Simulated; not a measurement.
CH3FO2, closed shell: a nudged elastic band.

in.yaml

```yaml
crystal:
  periodic: [false, false, false]
  atoms:
    - {symbol: H, position_ang: [0.006115, -0.986560, -0.629490]}
    - {symbol: O, position_ang: [0.626335, -0.303806, -0.968645]}
    - {symbol: C, position_ang: [0.545718, 0.756556, -0.200182]}
    - {symbol: H, position_ang: [1.220447, 1.552014, -0.535842]}
    - {symbol: O, position_ang: [-0.174263, 0.874531, 0.767450]}
    - {symbol: H, position_ang: [-0.992796, -0.500711, 0.916208]}
    - {symbol: F, position_ang: [-1.231455, -1.392123, 0.650502]}
basis:
  gaussian: {orbitals: def2-SVP}
hamiltonian: {xc: pbe0, dispersion: d4}
neb:
  images: 5
  climbing: true
  max_iterations: 40
  initial_path: idpp
  final_atoms:
    - {symbol: H, position_ang: [-0.394002, -1.339528, -0.355516]}
    - {symbol: O, position_ang: [0.636555, -0.261006, -0.954419]}
    - {symbol: C, position_ang: [0.569494, 0.723360, -0.250621]}
    - {symbol: H, position_ang: [1.171104, 1.621241, -0.431036]}
    - {symbol: O, position_ang: [-0.205852, 0.861709, 0.798638]}
    - {symbol: H, position_ang: [-0.723183, 0.034864, 0.919315]}
    - {symbol: F, position_ang: [-1.054016, -1.640741, 0.273639]}
```

Run by:

```bash
dft run in.yaml --threads 2 --pin off --events-out ev --progress --plain --max-ram 4352MiB
```

What the program printed:

```
Functional definition: PBE0
  name "PBE0"
  cite "Adamo & Barone, J. Chem. Phys. 110, 6158 (1999) doi:10.1063/1.478522"
  cite "Perdew, Burke & Ernzerhof, Phys. Rev. Lett. 77, 3865 (1996) doi:10.1103/PhysRevLett.77.3865"
  parent pbe
  parameter a = 0.25
  parameter kappa = 0.804
  parameter beta = 0.06672455060314922
  exchange = (1 - a)*pbe_x(kappa = kappa, mu = beta*pi^2/3) + a*exact_x
  correlation = pbe_c(beta = beta)
753 factors; integrals over basis functions are off by at most 3.2e-4 eV
mean field evaluation 1: about -7879.2837 eV, gradient 4.9e1 eV
mean field evaluation 2: about -7876.2205 eV, gradient 6.5e1 eV
mean field evaluation 4: about -7883.1504 eV, gradient 2.9e0 eV
mean field evaluation 8: about -7883.1907 eV, gradient 4.1e-2 eV
mean field -7883.19074932 eV, -289.7019166190 hartree, gradient 1.5e-5 eV, S^2 0.000000; 0 other end points of the search recorded, 0 dependent functions left out
the calculation of the forces begins
reference -7883.19076543 eV, -289.7019172111 hartree; 17, 17 occupied and 54, 54 virtual orbitals, 753 factors
756 factors; integrals over basis functions are off by at most 9.6e-4 eV
mean field evaluation 16: about -7879.2753 eV, gradient 4.9e1 eV
mean field -7883.19080178 eV, -289.7019185467 hartree, gradient 1.3e-5 eV, S^2 0.000000; 0 other end points of the search recorded, 0 dependent functions left out
the calculation of the forces begins
reference -7883.19081810 eV, -289.7019191465 hartree; 17, 17 occupied and 54, 54 virtual orbitals, 756 factors
WARN: NEB end point (image 0): max|allowed force component| = 3.818e-1 eV/Å (the criterion of neb.relax_end_points is 1.000e-2). That is over neb.f_tol: it is no minimum, so the barrier can be far off. Relax it first
WARN: NEB end point (image 6): max|allowed force component| = 3.067e-1 eV/Å (the criterion of neb.relax_end_points is 1.000e-2). That is over neb.f_tol: it is no minimum, so the barrier can be far off. Relax it first
753 factors; integrals over basis functions are off by at most 4.4e-4 eV
mean field evaluation 32: about -7876.1138 eV, gradient 6.4e1 eV
mean field -7882.80618852 eV, -289.6877842703 hartree, gradient 1.5e-5 eV, S^2 0.000000; 0 other end points of the search recorded, 0 dependent functions left out
the calculation of the forces begins
reference -7882.80620476 eV, -289.6877848668 hartree; 17, 17 occupied and 54, 54 virtual orbitals, 753 factors
753 factors; integrals over basis functions are off by at most 7.4e-4 eV
mean field -7882.21937264 eV, -289.6662191842 hartree, gradient 1.6e-5 eV, S^2 0.000000; 0 other end points of the search recorded, 0 dependent functions left out
the calculation of the forces begins
reference -7882.21938904 eV, -289.6662197870 hartree; 17, 17 occupied and 54, 54 virtual orbitals, 753 factors
754 factors; integrals over basis functions are off by at most 1.0e-3 eV
mean field evaluation 64: about -7881.9399 eV, gradient 9.9e-1 eV
mean field -7881.96735975 eV, -289.6569578815 hartree, gradient 1.3e-5 eV, S^2 0.000000; 0 other end points of the search recorded, 0 dependent functions left out
the calculation of the forces begins
reference -7881.96737629 eV, -289.6569584892 hartree; 17, 17 occupied and 54, 54 virtual orbitals, 754 factors
756 factors; integrals over basis functions are off by at most 1.3e-3 eV
mean field -7882.21928581 eV, -289.6662159933 hartree, gradient 1.6e-5 eV, S^2 0.000000; 0 other end points of the search recorded, 0 dependent functions left out
the calculation of the forces begins
reference -7882.21930238 eV, -289.6662166024 hartree; 17, 17 occupied and 54, 54 virtual orbitals, 756 factors
756 factors; integrals over basis functions are off by at most 9.8e-4 eV
mean field evaluation 96: about -7882.7794 eV, gradient 1.5e-1 eV
mean field -7882.80608280 eV, -289.6877803850 hartree, gradient 1.5e-5 eV, S^2 0.000000; 0 other end points of the search recorded, 0 dependent functions left out
the calculation of the forces begins
reference -7882.80609927 eV, -289.6877809903 hartree; 17, 17 occupied and 54, 54 virtual orbitals, 756 factors
NEB iter   1: max|band force component| = 2.641e0 eV/Å  barrier→ = 1.2187 eV  barrier← = 1.2188 eV  Δτ_max = 0.1617 Å  (181 SCF iters)
NEB iter   2: max|band force component| = 1.478e0 eV/Å  barrier→ = 0.3809 eV  barrier← = 0.3809 eV  Δτ_max = 0.0994 Å  (147 SCF iters)
NEB iter   3: max|band force component| = 1.402e0 eV/Å  barrier→ = 0.3303 eV  barrier← = 0.3304 eV  Δτ_max = 0.0512 Å  (146 SCF iters)
NEB iter   4: max|band force component| = 3.089e-1 eV/Å  barrier→ = 0.2753 eV  barrier← = 0.2753 eV  CI = image 3  Δτ_max = 0.0095 Å  (148 SCF iters)
NEB iter   5: max|band force component| = 7.104e-2 eV/Å  barrier→ = 0.2736 eV  barrier← = 0.2736 eV  CI = image 3  Δτ_max = 0.0035 Å  (140 SCF iters)
NEB iter   6: max|band force component| = 1.989e-2 eV/Å  barrier→ = 0.2734 eV  barrier← = 0.2735 eV  CI = image 3  Δτ_max = 0.0000 Å  (851 SCF iters)
Total energy: -7882.97985916 eV, -289.6941665486 hartree
Atom 0 at    -0.191005    -1.058448    -0.430079 Å, force    -0.003757    -0.005053     0.001204 eV/Å
Atom 1 at     0.570535    -0.349905    -0.928444 Å, force    -0.004660     0.001126     0.001533 eV/Å
Atom 2 at     0.509899     0.679081    -0.205218 Å, force     0.019891     0.014429    -0.000123 eV/Å
Atom 3 at     1.154722     1.536427    -0.463755 Å, force    -0.003296    -0.000173    -0.001375 eV/Å
Atom 4 at    -0.244597     0.783628     0.797446 Å, force    -0.002073    -0.002475    -0.003946 eV/Å
Atom 5 at    -0.782012    -0.236676     0.821212 Å, force    -0.003983    -0.004757     0.001670 eV/Å
Atom 6 at    -1.017442    -1.354205     0.408839 Å, force    -0.002121    -0.003096     0.001037 eV/Å
Dipole moment:     0.286208     0.381063    -0.115038 e Å

[the SCF lines of later steps are left out]
```

The lines “mean field evaluation” count trial sets of orbitals through the whole run, from several starts and some on an approximate energy, so they need not fall steadily or lie above the final value.

The run took about 64 s on 2 CPU threads of an Arm Neoverse V1 (shared host).
